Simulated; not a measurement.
## Property card for MgS

MgS:
```cif
data_Mg4S4
_chemical_formula_sum 'Mg4 S4'
_space_group_name_H-M_alt 'Fm-3m'
_space_group_IT_number 225
_space_group_name_Hall '-F 4 2 3'
_cell_length_a 5.20511
_cell_length_b 5.20511
_cell_length_c 5.20511
_cell_angle_alpha 90.000
_cell_angle_beta 90.000
_cell_angle_gamma 90.000
loop_
_atom_site_label
_atom_site_type_symbol
_atom_site_symmetry_multiplicity
_atom_site_Wyckoff_symbol
_atom_site_fract_x
_atom_site_fract_y
_atom_site_fract_z
_atom_site_occupancy
Mg1 Mg 4 a 0.00000 0.00000 0.00000 1
S1 S 4 b 0.50000 0.50000 0.50000 1
```
(The calculation used a cell of 2 atoms; values per cell refer to that cell.)

Space group Fm-3m (No. 225), rock salt; conventional cell a = b = c = 5.205 Å, α = β = γ = 90.00°.

Method: the unnamed program at the r²SCAN level (PAW). Geometry: relaxed at this level of theory. Other levels are named where they apply.

### Cell and energy

| Item | Value |
|---|---|
| Volume per atom | 17.63 Å³ |
| Density | 2.65 g/cm³ |
| Formation energy from the elements (no fitted shifts) | -1675 meV/atom |

### Electronic structure

| Item | Result |
|---|---|
| Band gap | 3.47 eV (indirect) |
| Valence-band maximum | at Γ |
| Conduction-band minimum | at X (3 equivalent valleys) |
| Smallest direct gap on the standard path | 4.64 eV |
| Electron effective mass | 0.30, 0.30, 0.52 mₑ (principal values) |
| Hole effective mass, band 1 of 3 at the edge | 0.94 along [100], 8.0 along [110], 2.3 along [111] (mₑ) |
| Hole effective mass, band 2 of 3 at the edge | 0.94 along [100], 0.93 along [110], 2.3 along [111] (mₑ) |
| Hole effective mass, band 3 of 3 at the edge | 0.28 along [100], 0.22 along [110], 0.21 along [111] (mₑ) |
| HSE06 gap on the r²SCAN cell | 3.80 eV |

### Mechanics

| Item | Result |
|---|---|
| Bulk modulus (Birch–Murnaghan fit) | 798 kbar |
| Pressure derivative B′ | 4.0 |
| Elastic constants (relaxed ions, GPa) | C11 = 152, C12 = 43.9, C44 = 60.1 |
| Mechanical stability | stable (all eigenvalues of C positive) |
| Hill bulk and shear moduli | 79.8 and 57.5 GPa |
| Young's modulus | 139 GPa |
| Poisson's ratio | 0.21 |
| Debye temperature from the elastic constants | 588 K |

### Charges

| Quantity | Value |
|---|---|
| Bader charges | Mg +1.71, S -1.71 e |

Measured values beside these (the calculation is for a static lattice, so differences also hold thermal and zero-point effects unless the basis says static lattice):

| quantity | measured | r²SCAN | basis and source |
|---|---|---|---|
| a (Å) | 5.188 | 5.205 | static lattice; 0 K; corrected for zero-point motion; as given in Tamar Goldzak, Xiao Wang, Hong-Zhou Ye et al., The Journal of Chemical Physics (2022), arXiv:2208.04865 |
| B₀ (GPa) | 81.0 | 79.8 | static lattice; 0 K; corrected for zero-point motion; as given in Tamar Goldzak, Xiao Wang, Hong-Zhou Ye et al., The Journal of Chemical Physics (2022), arXiv:2208.04865 |
| ΔH_f (eV/atom) | -1.79 | -1.67 | room temperature; 298 K; as given in Yubo Zhang, Daniil A. Kitchaev, Julia Yang et al., npj Computational Materials (2018), doi:10.1038/s41524-018-0065-z |

Symmetry was held in the r²SCAN relaxation. The references are the lowest solids computed at this level, not always the standard phases.

Potentials: the earlier of the program's two PAW sets. The files were generated under PBE; for other functionals the program regenerates the frozen cores, and for LDA and PBEsol the local potential too.
